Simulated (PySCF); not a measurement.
# CH4S (methanethiol) at B3LYP/STO-3G

Aim: the vertical ionisation energy of CH4S (methanethiol) at B3LYP/STO-3G, from 2 runs. The job is set up through a Python script.

The results are computed with PySCF 2.14.0.

**The experiment to reproduce.**

From NIST CCCBDB, for the gas: vertical ionisation energy 9.44 eV.

How close the calculation comes is told below.

**1. The system as given**

CH4S has 6 atoms, charge 0, and is taken as a singlet. SMILES: `CS`. Geometry: relaxed at PBE0-D4/def2-TZVP.

Bond lengths: C1–S2 1.806 Å, C1–H3 1.089 Å, C1–H4 1.090 Å, C1–H5 1.089 Å, S2–H6 1.342 Å. Angles: C1–S2–H6 97.1°, S2–C1–H3 111.5°, S2–C1–H4 106.2°, S2–C1–H5 111.5°, H3–C1–H4 108.6°, H3–C1–H5 110.3°, H4–C1–H5 108.6°.

**2. A single-point energy at B3LYP/STO-3G**

mol.xyz reads:

```xyz
6

C     -0.144730    -0.282510    -0.375110
S      0.565000     0.041950     1.253720
H     -1.183620     0.040360    -0.430010
H     -0.109440    -1.363350    -0.511920
H      0.439040     0.186520    -1.166170
H      0.433740     1.377050     1.229490
```

run.py reads:

```python
from pyscf import gto, dft

molecule = gto.M(
    atom='mol.xyz',
    spin=0,
    max_memory=1860,
    basis='sto-3g',
    verbose=3,
)

ks = dft.RKS(molecule)
ks.xc = 'b3lyp'
ks.conv_tol = 1e-10
ks.grids.level = 4
ks.kernel()
if not ks.converged:
    ks = ks.newton().run(ks.mo_coeff, ks.mo_occ)

e_tot = ks.e_tot
print('E(%s) = %.9f' % ('B3LYP', e_tot))
```

The run is started by

```bash
$ OMP_NUM_THREADS=1 python run.py
```

Log:

```text
converged SCF energy = -433.806679727056
E(B3LYP) = -433.806679727
```

Run time: 1.6 s. Hardware: 1 thread of Arm Neoverse V2, shared host; peak memory 0.19 GiB.

**3. The doublet cation, same level**

job.py reads:

```python
from pyscf import gto, dft

mol = gto.M(
    atom=[
    ('C', (-0.144730, -0.282510, -0.375110)),
    ('S', (0.565000, 0.041950, 1.253720)),
    ('H', (-1.183620, 0.040360, -0.430010)),
    ('H', (-0.109440, -1.363350, -0.511920)),
    ('H', (0.439040, 0.186520, -1.166170)),
    ('H', (0.433740, 1.377050, 1.229490)),
],
    max_memory=1860,
    verbose=4,
    spin=1,
    charge=1,
    basis='sto-3g',
)

myscf = dft.UKS(mol, xc='b3lyp')
myscf.grids.level = 4
myscf.conv_tol = 1e-10
myscf.kernel()
if not myscf.converged:
    myscf = myscf.newton().run(myscf.mo_coeff, myscf.mo_occ)

etot = myscf.e_tot
print('E(%s) = %.9f' % ('B3LYP', etot))
```

The run is started by

```bash
$ OMP_NUM_THREADS=1 python job.py
```

Log:

```text
PySCF version 2.14.0

[INPUT] num. atoms = 6
[INPUT] num. electrons = 25
[INPUT] charge = 1
[INPUT] spin (= nelec alpha-beta = 2S) = 1
[INPUT] symmetry False subgroup None
[INPUT] Mole.unit = angstrom
[INPUT] Symbol           X                Y                Z      unit          X                Y                Z       unit  Magmom
[INPUT]  1 C     -0.144730000000  -0.282510000000  -0.375110000000 AA   -0.273500062008  -0.533866527451  -0.708855166586 Bohr   0.0
[INPUT]  2 S      0.565000000000   0.041950000000   1.253720000000 AA    1.067695260379   0.079274010926   2.369187436890 Bohr   0.0
[INPUT]  3 H     -1.183620000000   0.040360000000  -0.430010000000 AA   -2.236717635558   0.076269346387  -0.812601130824 Bohr   0.0
[INPUT]  4 H     -0.109440000000  -1.363350000000  -0.511920000000 AA   -0.206811627072  -2.576358111926  -0.967388597687 Bohr   0.0
[INPUT]  5 H      0.439040000000   0.186520000000  -1.166170000000 AA    0.829665357729   0.352471716754  -2.203741914684 Bohr   0.0
[INPUT]  6 H      0.433740000000   1.377050000000   1.229490000000 AA    0.819649809269   2.602247359832   2.323399372891 Bohr   0.0

nuclear repulsion = 56.5351497866072
number of shells = 12
number of NR pGTOs = 54
number of NR cGTOs = 18
basis = sto-3g
ecp = {}

[... 34 lines left out ...]
WARN: HOMO -0.218742197017876 >= LUMO -0.218742197017879
[... 42 lines left out ...]
converged SCF energy = -433.543837856261  <S^2> = 0.75175975  2S+1 = 2.001759
E(B3LYP) = -433.543837856
```

Run time: 2.9 s. Hardware: 1 thread of Arm Neoverse V2, shared host; peak memory 0.19 GiB.

**4. What came out**

Level: B3LYP/STO-3G.

| quantity | value |
| --- | --- |
| singlet CH4S: total energy | -433.80668 Eh |
| singlet CH4S: dipole moment | 0.93 D |
| singlet CH4S: HOMO energy | -3.15 eV |
| singlet CH4S: LUMO energy | 6.77 eV |
| singlet CH4S: HOMO–LUMO gap | 9.92 eV |
| doublet cation: total energy | -433.54384 Eh |
| doublet cation: HOMO energy (highest over α and β) | -15.16 eV |
| doublet cation: LUMO energy (lowest over α and β) | -11.00 eV |
| doublet cation: ⟨S²⟩ | 0.752 |
| vertical ionisation energy (to the doublet cation) | 7.152 eV |

**Reading.** The vertical ionisation energy comes to 7.15 eV (165 kcal/mol). −ε(HOMO) before ionisation, 3.15 eV, is 4.00 eV below this ionisation energy. The measured vertical value is 9.44 eV (NIST CCCBDB): this level is 2.29 eV (24 %) too low. In a minimal basis such a difference can be off by several eV, whatever the method. Mulliken charges (doublet cation) run from -0.31 on C1 to +0.65 on S2; they depend strongly on the basis.
